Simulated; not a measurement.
# The beryllium atom (singlet): density functionals in STO-3G, part 2 of 2

Gaussian basis; STO-3G, all electrons in the functionals, frozen cores in the correlation of double hybrids and RPA. Earlier steps stand in the parts before.

### 11 r2SCAN0 (unrestricted)

File in.yaml:

```yaml
crystal:
  periodic: [false, false, false]
  atoms:
    - {symbol: Be, position_ang: [0.000000, 0.000000, 0.000000]}
basis:
  gaussian: {orbitals: STO-3G}
magnetization: {spin_polarized: true, initial_magnetization: 0}
hamiltonian: {xc: {name: r2SCAN0}}
```

Started as:

```
dft run in.yaml --threads 1 --pin off --events-out ev --progress --plain --max-ram 2393MiB
```

Output (excerpt; [...] marks lines left out):

```text
Functional definition: r2SCAN0
  name "r2SCAN0"
  cite "Bursch, Neugebauer, Ehlert & Grimme, J. Chem. Phys. 156, 134105 (2022) doi:10.1063/5.0086040"
  cite "Furness, Kaplan, Ning, Perdew & Sun, J. Phys. Chem. Lett. 11, 8208 (2020) doi:10.1021/acs.jpclett.0c02405"
  cite "Furness, Kaplan, Ning, Perdew & Sun, J. Phys. Chem. Lett. 11, 9248 (2020) doi:10.1021/acs.jpclett.0c03077"
  parent r2scan
[...]
15 factors; integrals over basis functions are off by at most 1.1e-6 eV
[...]
mean field -392.62366297 eV, -14.4286534844 hartree, gradient 3.2e-7 eV, S^2 0.013789; 4 other end points of the search recorded, 0 dependent functions left out
reference -392.62366864 eV, -14.4286536927 hartree; 2, 2 occupied and 3, 3 virtual orbitals, 15 factors
Total energy: -392.62366864 eV, -14.4286536927 hartree
```

Run time: 0.66 s. Hardware: 1 thread of Arm Neoverse V2, shared host.

From the report: ⟨S²⟩ of the determinant 0.014 (pure singlet: 0.00).

### 12 BHLYP (unrestricted)

in.yaml, as its differences from that of step 11:

```diff
@@ -7,2 +7,2 @@
 magnetization: {spin_polarized: true, initial_magnetization: 0}
-hamiltonian: {xc: {name: r2SCAN0}}
+hamiltonian: {xc: {name: BHLYP}}
```

The command is unchanged.

Output:

```text
Functional definition: BHLYP
  name "BHLYP"
  cite "Becke, J. Chem. Phys. 98, 1372 (1993) doi:10.1063/1.464304"
  cite "Becke, Phys. Rev. A 38, 3098 (1988) doi:10.1103/PhysRevA.38.3098"
  cite "Lee, Yang & Parr, Phys. Rev. B 37, 785 (1988) doi:10.1103/PhysRevB.37.785"
  parameter a = 0.5
  exchange = (1 - a)*b88_x + a*exact_x
  correlation = lyp_c
15 factors; integrals over basis functions are off by at most 1.1e-6 eV
mean field evaluation 1: about -393.0370 eV, gradient 4.8e-10 eV
mean field evaluation 2: about -393.0370 eV, gradient 2.8e-9 eV
mean field evaluation 4: about -392.8759 eV, gradient 1.1e0 eV
mean field -393.03699939 eV, -14.4438433175 hartree, gradient 0.0e0 eV, S^2 0.000000; 1 other end points of the search recorded, 0 dependent functions left out
reference -393.03709867 eV, -14.4438469660 hartree; 2, 2 occupied and 3, 3 virtual orbitals, 15 factors
Total energy: -393.03709867 eV, -14.4438469660 hartree
```

Wall time 0.09 s (1 thread of Arm Neoverse V2, shared host).

From the report: ⟨S²⟩ of the determinant 0.000 (pure singlet: 0.00).

### 13 CAM-B3LYP (unrestricted)

in.yaml, as its differences from that of step 12:

```diff
@@ -7,2 +7,2 @@
 magnetization: {spin_polarized: true, initial_magnetization: 0}
-hamiltonian: {xc: {name: BHLYP}}
+hamiltonian: {xc: {name: CAM-B3LYP}}
```

Same command.

Output (excerpt; [...] marks lines left out):

```text
Functional definition: CAM-B3LYP
  name "CAM-B3LYP"
  cite "Yanai, Tew & Handy, Chem. Phys. Lett. 393, 51 (2004) doi:10.1016/j.cplett.2004.06.011"
  cite "Iikura, Tsuneda, Yanai & Hirao, J. Chem. Phys. 115, 3540 (2001) doi:10.1063/1.1383587"
  cite "Becke, Phys. Rev. A 38, 3098 (1988) doi:10.1103/PhysRevA.38.3098"
  cite "Lee, Yang & Parr, Phys. Rev. B 37, 785 (1988) doi:10.1103/PhysRevB.37.785"
  cite "Vosko, Wilk & Nusair, Can. J. Phys. 58, 1200 (1980) doi:10.1139/p80-159"
[...]
  # Exact exchange under (alpha + beta erf(omega r))/r, Becke's under what is left of 1/r.
[...]
15 factors; integrals over basis functions are off by at most 1.1e-6 eV
14 factors; integrals over basis functions are off by at most 1.0e-6 eV
[...]
mean field -392.59143783 eV, -14.4274692323 hartree, gradient 0.0e0 eV, S^2 0.000000; 1 other end points of the search recorded, 0 dependent functions left out
reference -392.59150913 eV, -14.4274718524 hartree; 2, 2 occupied and 3, 3 virtual orbitals, 15 factors
Total energy: -392.59150913 eV, -14.4274718524 hartree
```

It took 0.12 s on 1 thread of Arm Neoverse V2, shared host.

From the report: ⟨S²⟩ of the determinant 0.000 (pure singlet: 0.00).

### 14 wB97X-V (unrestricted)

in.yaml, as its differences from that of step 13:

```diff
@@ -7,2 +7,2 @@
 magnetization: {spin_polarized: true, initial_magnetization: 0}
-hamiltonian: {xc: {name: CAM-B3LYP}}
+hamiltonian: {xc: {name: wB97X-V}}
```

Launched as before.

Output (excerpt; [...] marks lines left out):

```text
Functional definition: wB97X-V
  name "wB97X-V"
  cite "Mardirossian & Head-Gordon, Phys. Chem. Chem. Phys. 16, 9904 (2014) doi:10.1039/C3CP54374A"
  cite "Becke, J. Chem. Phys. 107, 8554 (1997) doi:10.1063/1.475007"
  cite "Vydrov & Van Voorhis, J. Chem. Phys. 133, 244103 (2010) doi:10.1063/1.3521275"
[...]
      + integral(e_c_pw_opposite_spin*poly(b97_u_opposite, cos0, cos1)) + vv10(b, c)
15 factors; integrals over basis functions are off by at most 1.1e-6 eV
14 factors; integrals over basis functions are off by at most 7.3e-7 eV
[...]
mean field -392.97708736 eV, -14.4416415912 hartree, gradient 0.0e0 eV, S^2 0.000000; 1 other end points of the search recorded, 0 dependent functions left out
reference -392.97708636 eV, -14.4416415544 hartree; 2, 2 occupied and 3, 3 virtual orbitals, 15 factors
Total energy: -392.97708636 eV, -14.4416415544 hartree
```

It took 0.24 s on 1 thread of Arm Neoverse V2, shared host.

From the report: ⟨S²⟩ of the determinant 0.000 (pure singlet: 0.00).

### 15 wB97M-V (unrestricted)

in.yaml, as its differences from that of step 14:

```diff
@@ -7,2 +7,3 @@
 magnetization: {spin_polarized: true, initial_magnetization: 0}
-hamiltonian: {xc: {name: wB97X-V}}
+hamiltonian: {xc: {name: wB97M-V}}
+output: {orbitals: {seedname: orbitals}}
```

The command is unchanged.

Output (excerpt; [...] marks lines left out):

```text
Functional definition: wB97M-V
  name "wB97M-V"
  cite "Mardirossian & Head-Gordon, J. Chem. Phys. 144, 214110 (2016) doi:10.1063/1.4952647"
  cite "Becke, J. Chem. Phys. 107, 8554 (1997) doi:10.1063/1.475007"
  cite "Vydrov & Van Voorhis, J. Chem. Phys. 133, 244103 (2010) doi:10.1063/1.3521275"
  # Of w^i u^j: cxij and so on, Table III.
[...]
  gx(w, u) = 1 - cx + cx01*u + cx10*w
  gss(w, u) = css00 + css04*u^4 + css10*w + css20*w^2 + css43*w^4*u^3
  gos(w, u) = cos00 + cos10*w + (cos20 + cos21*u)*w^2 + (cos60 + cos61*u)*w^6
[...]
      + integral(e_c_pw_mod_opposite_spin*gos(b97_w_opposite, b97_u_opposite)) + vv10(b, c)
15 factors; integrals over basis functions are off by at most 1.1e-6 eV
14 factors; integrals over basis functions are off by at most 7.3e-7 eV
[...]
mean field -393.19370317 eV, -14.4496020752 hartree, gradient 0.0e0 eV, S^2 0.000000; 0 other end points of the search recorded, 0 dependent functions left out
reference -393.19372737 eV, -14.4496029645 hartree; 2, 2 occupied and 3, 3 virtual orbitals, 15 factors
Total energy: -393.19372737 eV, -14.4496029645 hartree
```

Wall time 0.24 s (1 thread of Arm Neoverse V2, shared host).

From the report: ⟨S²⟩ of the determinant 0.000 (pure singlet: 0.00).

### 16 HSE06 (unrestricted)

in.yaml, as its differences from that of step 15:

```diff
@@ -7,3 +7,2 @@
 magnetization: {spin_polarized: true, initial_magnetization: 0}
-hamiltonian: {xc: {name: wB97M-V}}
-output: {orbitals: {seedname: orbitals}}
+hamiltonian: {xc: {name: HSE06}}
```

Same command.

Output (excerpt; [...] marks lines left out):

```text
Functional definition: HSE06
  name "HSE06"
  cite "Heyd, Scuseria & Ernzerhof, J. Chem. Phys. 118, 8207 (2003) doi:10.1063/1.1564060"
  cite "Krukau, Vydrov, Izmaylov & Scuseria, J. Chem. Phys. 125, 224106 (2006) doi:10.1063/1.2404663"
  cite "Heyd & Scuseria, J. Chem. Phys. 120, 7274 (2004) doi:10.1063/1.1668634"
  cite "Ernzerhof & Perdew, J. Chem. Phys. 109, 3313 (1998) doi:10.1063/1.476928"
  cite "Perdew, Burke & Ernzerhof, Phys. Rev. Lett. 77, 3865 (1996) doi:10.1103/PhysRevLett.77.3865"
  parent pbe
[...]
  # The whole range is PBE's own exchange, as in plane waves. The composition of these papers is wPBEh.
[...]
15 factors; integrals over basis functions are off by at most 1.1e-6 eV
11 factors; integrals over basis functions are off by at most 6.9e-7 eV
[...]
mean field -392.21182787 eV, -14.4135188237 hartree, gradient 0.0e0 eV, S^2 0.000000; 1 other end points of the search recorded, 0 dependent functions left out
reference -392.21184921 eV, -14.4135196079 hartree; 2, 2 occupied and 3, 3 virtual orbitals, 15 factors
Total energy: -392.21184921 eV, -14.4135196079 hartree
```

Wall time 0.15 s (1 thread of Arm Neoverse V2, shared host).

From the report: ⟨S²⟩ of the determinant 0.000 (pure singlet: 0.00).

### 17 B2PLYP (unrestricted)

in.yaml, as its differences from that of step 16:

```diff
@@ -7,2 +7,3 @@
 magnetization: {spin_polarized: true, initial_magnetization: 0}
-hamiltonian: {xc: {name: HSE06}}
+hamiltonian: {xc: {name: B2PLYP}}
+correlation: {electrons: outside_noble_gas}
```

Launched as before.

Output (excerpt; [...] marks lines left out):

```text
Functional definition: B2PLYP
  name "B2PLYP"
  cite "Grimme, J. Chem. Phys. 124, 034108 (2006) doi:10.1063/1.2148954"
  cite "Becke, Phys. Rev. A 38, 3098 (1988) doi:10.1103/PhysRevA.38.3098"
  cite "Lee, Yang & Parr, Phys. Rev. B 37, 785 (1988) doi:10.1103/PhysRevB.37.785"
[...]
15 factors; integrals over basis functions are off by at most 1.1e-6 eV
[...]
mean field -392.31959323 eV, -14.4174791276 hartree, gradient 0.0e0 eV, S^2 0.000000; 2 other end points of the search recorded, 0 dependent functions left out
1 core orbitals not correlated: weight in the atoms' cores, before any rotation towards them, 1.000 or more for the frozen orbitals, at most 0.000 for the correlated occupied ones
reference -392.31968609 eV, -14.4174825401 hartree; 1, 1 occupied and 3, 3 virtual orbitals, 15 factors
second order -0.94663363 eV of doubles, 0.00000000 eV of singles
Total energy: -392.57527717 eV, -14.4268753390 hartree
```

Wall time 0.12 s (1 thread of Arm Neoverse V2, shared host).

From the report: ⟨S²⟩ of the determinant 0.000 (pure singlet: 0.00).

### 18 PBE-QIDH (unrestricted)

in.yaml, as its differences from that of step 17:

```diff
@@ -7,3 +7,3 @@
 magnetization: {spin_polarized: true, initial_magnetization: 0}
-hamiltonian: {xc: {name: B2PLYP}}
+hamiltonian: {xc: {name: PBE-QIDH}}
 correlation: {electrons: outside_noble_gas}
```

Same command.

Output (excerpt; [...] marks lines left out):

```text
Functional definition: PBE-QIDH
  name "PBE-QIDH"
  cite "Brémond, Sancho-García, Pérez-Jiménez & Adamo, J. Chem. Phys. 141, 031101 (2014) doi:10.1063/1.4890314"
  cite "Perdew, Burke & Ernzerhof, Phys. Rev. Lett. 77, 3865 (1996) doi:10.1103/PhysRevLett.77.3865"
[...]
15 factors; integrals over basis functions are off by at most 1.1e-6 eV
[...]
mean field -391.87825126 eV, -14.4012601092 hartree, gradient 0.0e0 eV, S^2 0.000000; 4 other end points of the search recorded, 0 dependent functions left out
1 core orbitals not correlated: weight in the atoms' cores, before any rotation towards them, 1.000 or more for the frozen orbitals, at most 0.000 for the correlated occupied ones
reference -391.87825781 eV, -14.4012603498 hartree; 1, 1 occupied and 3, 3 virtual orbitals, 15 factors
second order -0.81183739 eV of doubles, 0.00000000 eV of singles
Total energy: -392.14887027 eV, -14.4112051744 hartree
```

Wall time 0.18 s (1 thread of Arm Neoverse V2, shared host).

From the report: ⟨S²⟩ of the determinant 0.000 (pure singlet: 0.00).

### 19 RPA-PBE

File in.yaml:

```yaml
crystal:
  periodic: [false, false, false]
  atoms:
    - {symbol: Be, position_ang: [0.000000, 0.000000, 0.000000]}
basis:
  gaussian: {orbitals: STO-3G}
magnetization: {spin_polarized: true, initial_magnetization: 0}
hamiltonian: {xc: {name: PBE}}
correlation: {method: rpa, electrons: outside_noble_gas}
```

Launched as before.

Output:

```text
Functional definition: PBE
  name "PBE"
  cite "Perdew, Burke & Ernzerhof, Phys. Rev. Lett. 77, 3865 (1996) doi:10.1103/PhysRevLett.77.3865"
  parent pbe
  parameter kappa = 0.804
  parameter beta = 0.06672455060314922
  exchange = pbe_x(kappa = kappa, mu = beta*pi^2/3)
  correlation = pbe_c(beta = beta)
15 factors; integrals over basis functions are off by at most 1.1e-6 eV
mean field evaluation 1: about -392.0052 eV, gradient 4.5e-9 eV
mean field evaluation 2: about -392.0053 eV, gradient 1.0e-8 eV
mean field evaluation 4: about -391.8319 eV, gradient 1.1e0 eV
mean field evaluation 8: about -392.0041 eV, gradient 6.5e-2 eV
mean field -392.00533772 eV, -14.4059304506 hartree, gradient 0.0e0 eV, S^2 0.000000; 2 other end points of the search recorded, 0 dependent functions left out
1 core orbitals not correlated: weight in the atoms' cores, before any rotation towards them, 1.000 or more for the frozen orbitals, at most 0.000 for the correlated occupied ones
reference -390.53456094 eV, -14.3518804007 hartree; 1, 1 occupied and 3, 3 virtual orbitals, 15 factors
Total energy: -392.54387768 eV, -14.4257214289 hartree
```

Wall time 0.12 s (1 thread of Arm Neoverse V2, shared host).

From the report: ⟨S²⟩ of the determinant 0.000 (pure singlet: 0.00).

### 20 Side by side

```tsv
functional	energy (eV)	⟨S²⟩	time
SPW92	-386.9552	0.000	0.06 s
PBE	-392.0054	0.000	0.09 s
BLYP	-392.8384	0.000	0.09 s
revPBE	-392.9542	0.000	0.09 s
r2SCAN	-392.5227	0.051	0.63 s
B97M-V	-393.5783	0.000	0.24 s
PBE0	-392.2575	0.000	0.09 s
B3LYP	-393.2321	0.000	0.09 s
r2SCANh	-392.5629	0.037	0.63 s
r2SCAN0	-392.6237	0.014	0.66 s
BHLYP	-393.0371	0.000	0.09 s
CAM-B3LYP	-392.5915	0.000	0.12 s
wB97X-V	-392.9771	0.000	0.24 s
wB97M-V	-393.1937	0.000	0.24 s
HSE06	-392.2118	0.000	0.15 s
B2PLYP	-392.5753	0.000	0.12 s
PBE-QIDH	-392.1489	0.000	0.18 s
RPA-PBE	-392.5439	0.000	0.12 s
```

Orbital levels of the runs that wrote orbitals: PBE HOMO -3.65, LUMO 0.53 eV; PBE0 HOMO -4.68, LUMO 1.71 eV; wB97M-V HOMO -6.75, LUMO 4.06 eV.

### 21 Outcome

This closing draws on all 2 parts.

| quantity | value |
| --- | --- |
| spread of total energies | 6.6 eV |
| quickest, slowest | SPW92 0.06 s, r2SCAN0 0.66 s |

What this shows: Total energies of different functionals can't be ranked; only differences within one functional count. These atomic energies are the zero for atomisation energies at the same level.
